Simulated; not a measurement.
**BH₂− (singlet): correlated methods under varied settings at angle H2–B1–H3 = 91.4°**

What do other methods and options give for BH₂− (singlet) at this geometry, and how long do they take?

Program: an electronic-structure code, Gaussian basis. Level of theory: the settings change from run to run. These are calculated values, not measurements.

7 further runs of the same task are left out: 5 that didn't finish, 2 set aside as unsound or not needed.

## 1. The geometry

The geometry derives from a PBE0/def2-TZVPD stationary point (not a proven minimum). One angle is set to the value named; bond lengths are kept.

3 atoms, charge -1, spin multiplicity 1.

Atoms are counted from 1 here; the program's logs count them from 0.

Bond lengths: B1–H2 1.247 Å, B1–H3 1.247 Å. Angles: H2–B1–H3 91.4°.

## 2. MP2 on RHF/cc-pVTZ-DK

Contents of in.yaml:

```yaml
crystal:
  periodic: [false, false, false]
  atoms:
    - {symbol: B, position_ang: [0.000000, -0.136888, 0.000000]}
    - {symbol: H, position_ang: [0.000000, 0.734119, -0.892554]}
    - {symbol: H, position_ang: [0.000000, 0.734119, 0.892554]}
basis:
  gaussian: {orbitals: cc-pVTZ-DK}
total_charge: -1
magnetization: {spin_polarized: false}
correlation: {method: mp2, electrons: outside_noble_gas}
output: {forces: true}
```

On the command line:

```bash
$ dft run in.yaml --threads 1 --pin off --events-out ev --progress --plain --max-ram 2393MiB
```

The program printed:

```text
Functional definition: HF
  name "HF"
  cite "Fock, Z. Phys. 61, 126 (1930) doi:10.1007/BF01340294"
  parent pbe
  exchange = exact_x
  correlation = 0
327 factors; integrals over basis functions are off by at most 7.5e-4 eV
mean field evaluation 1: about -698.9503 eV, gradient 1.1e1 eV
mean field evaluation 2: about -698.9502 eV, gradient 1.1e1 eV
mean field evaluation 4: about -699.7172 eV, gradient 1.2e0 eV
mean field evaluation 8: about -699.7324 eV, gradient 2.7e-3 eV
mean field -699.73240786 eV, -25.7146916931 hartree, gradient 1.7e-6 eV, S^2 0.000000; 0 other end points of the search recorded, 0 dependent functions left out; unrestricted orbitals would lower it
mean field evaluation 16: about -699.9846 eV, gradient 9.8e-1 eV
1 core orbitals not correlated: weight in the atoms' cores, before any rotation towards them, 1.000 or more for the frozen orbitals, at most 0.000 for the correlated occupied ones
reference -699.73240786 eV, -25.7146916931 hartree; 3, 3 occupied and 54, 54 virtual orbitals, 327 factors
second order -3.24060484 eV of doubles, -0.00000000 eV of singles
the calculation of the forces begins
Total energy: -702.97301270 eV, -25.8337817244 hartree
Relativity: scalar
Atom 0 at     0.000000    -0.136888     0.000000 Å, force     0.000000     0.373610     0.000000 eV/Å
Atom 1 at     0.000000     0.734119    -0.892554 Å, force     0.000000    -0.186805    -0.533042 eV/Å
Atom 2 at     0.000000     0.734119     0.892554 Å, force    -0.000000    -0.186805     0.533042 eV/Å
Dipole moment:    -0.000000     0.534877     0.000000 e Å
```

Run time: 0.33 s. Hardware: 1 thread of Arm Neoverse V1, shared host.

## 3. CCSD on RHF/pcseg-2

in.yaml: that of step 2 with these lines changed.

```diff
@@ -7,6 +7,7 @@
 basis:
-  gaussian: {orbitals: cc-pVTZ-DK}
+  gaussian: {orbitals: pcseg-2}
 total_charge: -1
 magnetization: {spin_polarized: false}
-correlation: {method: mp2, electrons: outside_noble_gas}
+correlation: {method: ccsd, electrons: all}
+scf: {lower_state_search: full}
 output: {forces: true}
```

Same command.

The program printed, cut to the lines that bear on the results:

```text
Functional definition: HF
  name "HF"
  cite "Fock, Z. Phys. 61, 126 (1930) doi:10.1007/BF01340294"
  parent pbe
[...]
329 factors; integrals over basis functions are off by at most 1.1e-3 eV
[...]
mean field -699.64712230 eV, -25.7115575066 hartree, gradient 9.0e-6 eV, S^2 0.000000; 0 other end points of the search recorded, 0 dependent functions left out; unrestricted orbitals would lower it
reference -699.64712230 eV, -25.7115575066 hartree; 4, 4 occupied and 54, 54 virtual orbitals, 329 factors
second order -3.24813591 eV of doubles, -0.00000000 eV of singles
cycle   1  -3.67225099 eV  change   -4.2e-1 eV  update   5.8e-2
[...]
cycle  11  -3.88007038 eV  change    7.6e-7 eV  update   1.3e-6
[...]
Total energy: -703.52719268 eV, -25.8541474630 hartree
Atom 0 at     0.000000    -0.136888     0.000000 Å, force     0.000000     0.550494     0.000000 eV/Å
Atom 1 at     0.000000     0.734119    -0.892554 Å, force    -0.000000    -0.275247    -0.490527 eV/Å
Atom 2 at     0.000000     0.734119     0.892554 Å, force    -0.000000    -0.275247     0.490527 eV/Å
Dipole moment:    -0.000000     0.593796     0.000000 e Å
```

It took 1.2 s on 1 thread of Arm Neoverse V1, shared host.

From the report: correlation -3.8801 eV; T1 0.011; largest double amplitude 0.09.

## 4. CASCI(2,8)/6-31++G**

Contents of in.yaml:

```yaml
crystal:
  periodic: [false, false, false]
  atoms:
    - {symbol: B, position_ang: [0.000000, -0.136888, 0.000000]}
    - {symbol: H, position_ang: [0.000000, 0.734119, -0.892554]}
    - {symbol: H, position_ang: [0.000000, 0.734119, 0.892554]}
basis:
  gaussian: {orbitals: "6-31++G**"}
total_charge: -1
correlation: {active_space: {window: {electrons: 2, orbitals: 8}, fixed_orbitals: true}}
scf: {lower_state_search: light}
```

The command is unchanged.

The program printed:

```text
Functional definition: HF
  name "HF"
  cite "Fock, Z. Phys. 61, 126 (1930) doi:10.1007/BF01340294"
  parent pbe
  exchange = exact_x
  correlation = 0
279 factors; integrals over basis functions are off by at most 1.0e-3 eV
mean field evaluation 1: about -698.6449 eV, gradient 1.1e1 eV
mean field evaluation 2: about -698.6443 eV, gradient 1.1e1 eV
mean field evaluation 4: about -699.5298 eV, gradient 1.5e0 eV
mean field evaluation 8: about -699.5704 eV, gradient 2.2e-3 eV
mean field evaluation 16: about -695.7651 eV, gradient 1.9e-1 eV
mean field evaluation 32: about -695.7636 eV, gradient 1.6e-3 eV
mean field -699.57039585 eV, -25.7087378618 hartree, gradient 1.6e-6 eV, S^2 0.000000; 3 other end points of the search recorded, 0 dependent functions left out
reference -699.57039585 eV, -25.7087378618 hartree; 4, 4 occupied and 27, 27 virtual orbitals, 279 factors
state -699.89428999 eV, -25.7206407517 hartree
Total energy: -699.89428999 eV, -25.7206407517 hartree
```

Wall time 0.12 s (1 thread of Arm Neoverse V1, shared host).

From the report: 24 determinants; active occupations 1.92, 0.05, 0.03, 0.00, 0.00, 0.00, 0.00, 0.00.

## 5. CCSD on UHF/def2-mTZVP

Contents of in.yaml:

```yaml
crystal:
  periodic: [false, false, false]
  atoms:
    - {symbol: B, position_ang: [0.000000, -0.136888, 0.000000]}
    - {symbol: H, position_ang: [0.000000, 0.734119, -0.892554]}
    - {symbol: H, position_ang: [0.000000, 0.734119, 0.892554]}
basis:
  gaussian: {orbitals: def2-mTZVP}
total_charge: -1
magnetization: {spin_polarized: true, initial_magnetization: 0}
correlation: {method: ccsd, electrons: all}
scf: {lower_state_search: off}
```

Launched as before.

The program printed, cut to the lines that bear on the results:

```text
Functional definition: HF
  name "HF"
  cite "Fock, Z. Phys. 61, 126 (1930) doi:10.1007/BF01340294"
  parent pbe
[...]
247 factors; integrals over basis functions are off by at most 9.6e-4 eV
[...]
mean field -699.51525900 eV, -25.7067116199 hartree, gradient 1.5e-6 eV, S^2 0.000000; 0 other end points of the search recorded, 0 dependent functions left out
reference -699.51525900 eV, -25.7067116199 hartree; 4, 4 occupied and 21, 21 virtual orbitals, 247 factors
second order -2.56283686 eV of doubles, -0.00000000 eV of singles
cycle   1  -2.96738262 eV  change   -4.0e-1 eV  update   5.9e-2
[...]
cycle   9  -3.18341533 eV  change   -5.1e-6 eV  update   9.0e-6
Total energy: -702.69867433 eV, -25.8236999754 hartree
Checks for a lower state left out: stability, starts, cluster_reference, orbital_swaps, neighbouring_geometries, increment
```

Run time: 0.3 s. Hardware: 1 thread of Arm Neoverse V1, shared host.

From the report: ⟨S²⟩ of the determinant 0.000 (pure singlet: 0.00); correlation -3.1834 eV; T1 0.011; largest double amplitude 0.10.

## 6. CCSD(T) on UHF/6-31++G**

in.yaml: that of step 5 with these lines changed.

```diff
@@ -7,6 +7,6 @@
 basis:
-  gaussian: {orbitals: def2-mTZVP}
+  gaussian: {orbitals: "6-31++G**", fitting: {mean_field: def2-universal-jkfit}}
 total_charge: -1
 magnetization: {spin_polarized: true, initial_magnetization: 0}
-correlation: {method: ccsd, electrons: all}
-scf: {lower_state_search: off}
+correlation: {method: ccsd_t, electrons: all, diis_vectors: 12}
+output: {forces: true}
```

Same command.

The program printed, cut to the lines that bear on the results:

```text
Functional definition: HF
  name "HF"
  cite "Fock, Z. Phys. 61, 126 (1930) doi:10.1007/BF01340294"
  parent pbe
[...]
111 factors; integrals over basis functions are off by at most 2.9e-1 eV
[...]
mean field -699.74060947 eV, -25.7149930966 hartree, gradient 2.9e-6 eV, S^2 0.553674; 18 other end points of the search recorded, 0 dependent functions left out
determinant -699.74060947 eV, -25.7149930966 hartree, with singles and doubles -702.84069499 eV, -25.8289191383 hartree
determinant -699.06002336 eV, -25.6899820187 hartree, with singles and doubles -702.15923625 eV, -25.8038759914 hartree
determinant -697.88501049 eV, -25.6468010919 hartree, with singles and doubles -700.51013901 eV, -25.7432727860 hartree
determinant -697.65768773 eV, -25.6384471347 hartree, with singles and doubles -700.17777076 eV, -25.7310584778 hartree
[...]
determinant -694.49789062 eV, -25.5223267328 hartree, with singles and doubles -697.23385107 eV, -25.6228714248 hartree
determinant -699.57162225 eV, -25.7087829309 hartree, with singles and doubles -702.90226147 eV, -25.8311816649 hartree
reference -699.74060947 eV, -25.7149930966 hartree; 4, 4 occupied and 27, 27 virtual orbitals, 111 factors
second order -2.50537566 eV of doubles, -0.00000000 eV of singles
cycle   1  -3.10225364 eV  change   -2.2e-3 eV  update   9.6e-3
[...]
cycle  15  -3.15173706 eV  change   -1.9e-8 eV  update   4.7e-7
perturbative correction -0.08766354 eV, -0.0032215755 hartree
[...]
Total energy: -702.98001006 eV, -25.8340388726 hartree
Atom 0 at     0.000000    -0.136888     0.000000 Å, force    -0.000000     0.826015     0.000000 eV/Å
Atom 1 at     0.000000     0.734119    -0.892554 Å, force     0.000000    -0.413007    -0.538975 eV/Å
Atom 2 at     0.000000     0.734119     0.892554 Å, force     0.000000    -0.413007     0.538975 eV/Å
Dipole moment:     0.000000     0.790609    -0.000000 e Å
```

Wall time 2.2 s (1 thread of Arm Neoverse V1, shared host).

From the report: ⟨S²⟩ of the determinant 0.554 (pure singlet: 0.00); correlation -3.2394 eV; T1 0.094; largest double amplitude 0.08. The determinant is far from a pure spin state, so its energy mixes those of several spin states (harmless only where they are near-degenerate, as at dissociation).

## 7. CCSD(T) on RHF/6-31++G**

Contents of in.yaml:

```yaml
crystal:
  periodic: [false, false, false]
  atoms:
    - {symbol: B, position_ang: [0.000000, -0.136888, 0.000000]}
    - {symbol: H, position_ang: [0.000000, 0.734119, -0.892554]}
    - {symbol: H, position_ang: [0.000000, 0.734119, 0.892554]}
basis:
  gaussian: {orbitals: "6-31++G**"}
total_charge: -1
magnetization: {spin_polarized: false}
correlation: {method: ccsd_t, electrons: outside_noble_gas}
accuracy: high
```

Same command.

The program printed, cut to the lines that bear on the results:

```text
Functional definition: HF
  name "HF"
  cite "Fock, Z. Phys. 61, 126 (1930) doi:10.1007/BF01340294"
  parent pbe
[...]
583 factors; integrals over basis functions are off by at most 2.7e-9 eV
[...]
mean field -699.57041227 eV, -25.7087384652 hartree, gradient 1.6e-8 eV, S^2 0.000000; 3 other end points of the search recorded, 0 dependent functions left out; unrestricted orbitals would lower it
determinant -699.57041227 eV, -25.7087384652 hartree, with singles and doubles -702.79795716 eV, -25.8273485520 hartree
determinant -695.76363368 eV, -25.5688419322 hartree, with singles and doubles -699.10214621 eV, -25.6915300049 hartree
1 core orbitals not correlated: weight in the atoms' cores, before any rotation towards them, 1.000 or more for the frozen orbitals, at most 0.000 for the correlated occupied ones
reference -699.57041227 eV, -25.7087384652 hartree; 3, 3 occupied and 27, 27 virtual orbitals, 583 factors
second order -2.59226896 eV of doubles, -0.00000000 eV of singles
cycle   1  -3.19633377 eV  change   -1.2e-1 eV  update   2.1e-2
[...]
cycle  23  -3.20820848 eV  change  -1.4e-10 eV  update  3.6e-10
perturbative correction -0.08927044 eV, -0.0032806281 hartree
Total energy: -702.86789119 eV, -25.8299185802 hartree
```

It took 0.51 s on 1 thread of Arm Neoverse V1, shared host.

From the report: correlation -3.2975 eV; T1 0.013; largest double amplitude 0.10.

## 8. NEVPT2(2,2)/STO-3G

Contents of in.yaml:

```yaml
crystal:
  periodic: [false, false, false]
  atoms:
    - {symbol: B, position_ang: [0.000000, -0.136888, 0.000000]}
    - {symbol: H, position_ang: [0.000000, 0.734119, -0.892554]}
    - {symbol: H, position_ang: [0.000000, 0.734119, 0.892554]}
basis:
  gaussian: {orbitals: STO-3G}
total_charge: -1
correlation: {method: sc_nevpt2, electrons: valence, active_space: {window: {electrons: 2, orbitals: 2}}}
accuracy: high
scf: {lower_state_search: off}
output: {forces: true}
```

Same command.

The program printed, cut to the lines that bear on the results:

```text
Functional definition: HF
  name "HF"
  cite "Fock, Z. Phys. 61, 126 (1930) doi:10.1007/BF01340294"
  parent pbe
[...]
92 factors; integrals over basis functions are off by at most 5.0e-9 eV
[...]
mean field -684.42261729 eV, -25.1520672671 hartree, gradient 7.3e-8 eV, S^2 0.000000; 0 other end points of the search recorded, 0 dependent functions left out
reference -684.42261729 eV, -25.1520672671 hartree; 4, 4 occupied and 3, 3 virtual orbitals, 92 factors
state -684.93133454 eV, -25.1707622813 hartree
state -684.93133454 eV, -25.1707622813 hartree; corrected -685.54770222 eV, -25.1934133757 hartree
[...]
Total energy: -685.54770222 eV, -25.1934133757 hartree
Atom 0 at     0.000000    -0.136888     0.000000 Å, force    -0.000000     0.633133     0.000000 eV/Å
Atom 1 at     0.000000     0.734119    -0.892554 Å, force     0.000000    -0.316567    -0.463163 eV/Å
Atom 2 at     0.000000     0.734119     0.892554 Å, force     0.000000    -0.316567     0.463163 eV/Å
Dipole moment:     0.000000     0.188311    -0.000000 e Å
Checks for a lower state left out: stability, starts, cluster_reference, orbital_swaps, neighbouring_geometries, increment
```

Run time: 0.09 s. Hardware: 1 thread of Arm Neoverse V1, shared host.

From the report: 2 determinants; active occupations 1.90, 0.10.

## 9. HF/aug-cc-pVDZ

Contents of in.yaml:

```yaml
crystal:
  periodic: [false, false, false]
  atoms:
    - {symbol: B, position_ang: [0.000000, -0.136888, 0.000000]}
    - {symbol: H, position_ang: [0.000000, 0.734119, -0.892554]}
    - {symbol: H, position_ang: [0.000000, 0.734119, 0.892554]}
basis:
  gaussian: {orbitals: aug-cc-pVDZ, fitting: {mean_field: def2-universal-jkfit}}
total_charge: -1
magnetization: {spin_polarized: true, initial_magnetization: 0}
hamiltonian: {xc: hf}
scf: {lower_state_search: full}
output: {orbitals: {seedname: orbitals}}
```

Launched as before.

The program printed:

```text
Functional definition: HF
  name "HF"
  cite "Fock, Z. Phys. 61, 126 (1930) doi:10.1007/BF01340294"
  parent pbe
  exchange = exact_x
  correlation = 0
111 factors; integrals over basis functions are off by at most 3.3e-1 eV
mean field evaluation 1: about -698.6674 eV, gradient 8.0e0 eV
mean field evaluation 2: about -699.4662 eV, gradient 2.9e0 eV
mean field evaluation 4: about -699.6135 eV, gradient 3.1e-1 eV
mean field evaluation 8: about -699.7069 eV, gradient 5.8e-1 eV
mean field evaluation 16: about -698.6674 eV, gradient 8.0e0 eV
mean field evaluation 32: about -699.2610 eV, gradient 9.2e-1 eV
mean field evaluation 64: about -699.8096 eV, gradient 4.4e-1 eV
mean field evaluation 96: about -699.6204 eV, gradient 2.0e-2 eV
mean field evaluation 128: about -699.6204 eV, gradient 5.3e-5 eV
mean field -699.82750919 eV, -25.7181866026 hartree, gradient 1.7e-5 eV, S^2 0.595533; 7 other end points of the search recorded, 0 dependent functions left out
reference -699.82750919 eV, -25.7181866026 hartree; 4, 4 occupied and 37, 37 virtual orbitals, 111 factors
Total energy: -699.82750919 eV, -25.7181866026 hartree
```

Wall time 0.34 s (1 thread of Arm Neoverse V1, shared host).

From the report: ⟨S²⟩ of the determinant 0.596 (pure singlet: 0.00). The determinant is far from a pure spin state, so its energy mixes those of several spin states (harmless only where they are near-degenerate, as at dissociation).

## 10. CCSDT(Q) on UHF/def2-SVP

Contents of in.yaml:

```yaml
crystal:
  periodic: [false, false, false]
  atoms:
    - {symbol: B, position_ang: [0.000000, -0.136888, 0.000000]}
    - {symbol: H, position_ang: [0.000000, 0.734119, -0.892554]}
    - {symbol: H, position_ang: [0.000000, 0.734119, 0.892554]}
basis:
  gaussian: {orbitals: def2-SVP}
total_charge: -1
magnetization: {spin_polarized: true, initial_magnetization: 0}
hamiltonian: {pseudopotentials: {relativity: scalar}}
correlation: {method: ccsdt_q, electrons: valence}
scf: {lower_state_search: full}
```

Same command.

The program printed, cut to the lines that bear on the results:

```text
Functional definition: HF
  name "HF"
  cite "Fock, Z. Phys. 61, 126 (1930) doi:10.1007/BF01340294"
  parent pbe
[...]
432 factors; integrals over basis functions are off by at most 1.3e-7 eV
[...]
mean field -699.07203676 eV, -25.6904235030 hartree, gradient 2.8e-6 eV, S^2 0.630760; 7 other end points of the search recorded, 0 dependent functions left out
determinant -699.07203676 eV, -25.6904235030 hartree, with singles and doubles -701.96280754 eV, -25.7966573697 hartree
determinant -698.10564635 eV, -25.6549093105 hartree, with singles and doubles -701.34888024 eV, -25.7740959575 hartree
determinant -698.78161748 eV, -25.6797507913 hartree, with singles and doubles -702.00980663 eV, -25.7983845541 hartree
1 core orbitals not correlated: weight in the atoms' cores, before any rotation towards them, 1.000 or more for the frozen orbitals, at most 0.000 for the correlated occupied ones
reference -699.07203676 eV, -25.6904235030 hartree; 3, 3 occupied and 20, 20 virtual orbitals, 432 factors
second order -2.28783228 eV of doubles, -0.00000000 eV of singles
cycle   1  -2.71314318 eV  change   -4.3e-1 eV  update   5.2e-2
[...]
cycle  20  -3.02883457 eV  change   -6.8e-9 eV  update   3.3e-7
perturbative correction -0.00344713 eV, -0.0001266797 hartree
Total energy: -702.10431847 eV, -25.8018578003 hartree
Relativity: scalar
```

It took 3.4 s on 1 thread of Arm Neoverse V1, shared host.

From the report: ⟨S²⟩ of the determinant 0.631 (pure singlet: 0.00); correlation -3.0323 eV; T1 0.151; largest double amplitude 0.23. The determinant is far from a pure spin state, so its energy mixes those of several spin states (harmless only where they are near-degenerate, as at dissociation).

## 11. The runs in one table

Where basis and cores are those of an earlier FCI/6-31++G** run (-702.8912 eV), and the state is the same kind, the miss against it is given.

| level | correlated | functions | energy (eV) | from FCI (meV) | time |
| --- | --- | --- | --- | --- | --- |
| MP2 on RHF/cc-pVTZ-DK | outside noble gas | 58 | -702.9730 |  | 0.33 s |
| CCSD on RHF/pcseg-2 | all | 58 | -703.5272 |  | 1.2 s |
| CASCI(2,8)/6-31++G** |  | 31 | -699.8943 | 2996.9 | 0.12 s |
| CCSD on UHF/def2-mTZVP | all | 25 | -702.6987 |  | 0.3 s |
| CCSD(T) on UHF/6-31++G** | all | 31 | -702.9800 |  | 2.2 s |
| CCSD(T) on RHF/6-31++G** | outside noble gas | 31 | -702.8679 | 23.3 | 0.51 s |
| NEVPT2(2,2)/STO-3G | valence | 7 | -685.5477 |  | 0.09 s |
| HF/aug-cc-pVDZ |  | 41 | -699.8275 |  | 0.34 s |
| CCSDT(Q) on UHF/def2-SVP (relativity set) | valence | 24 | -702.1043 |  | 3.4 s |

## 12. Outcome

```
quantity                                             value
    runs                                                 9
quickest                        NEVPT2(2,2)/STO-3G, 0.09 s
 slowest  CCSDT(Q) on UHF/def2-SVP (relativity set), 3.4 s
```

In words: Total energies in different bases, with other cores or another treatment of relativity can't be set against each other. CCSDT(Q) on UHF/def2-SVP (relativity set) took 38 times as long as NEVPT2(2,2)/STO-3G; the jobs differ in more than the method. Hartree-Fock, CASSCF and CASCI lack dynamic correlation by design.
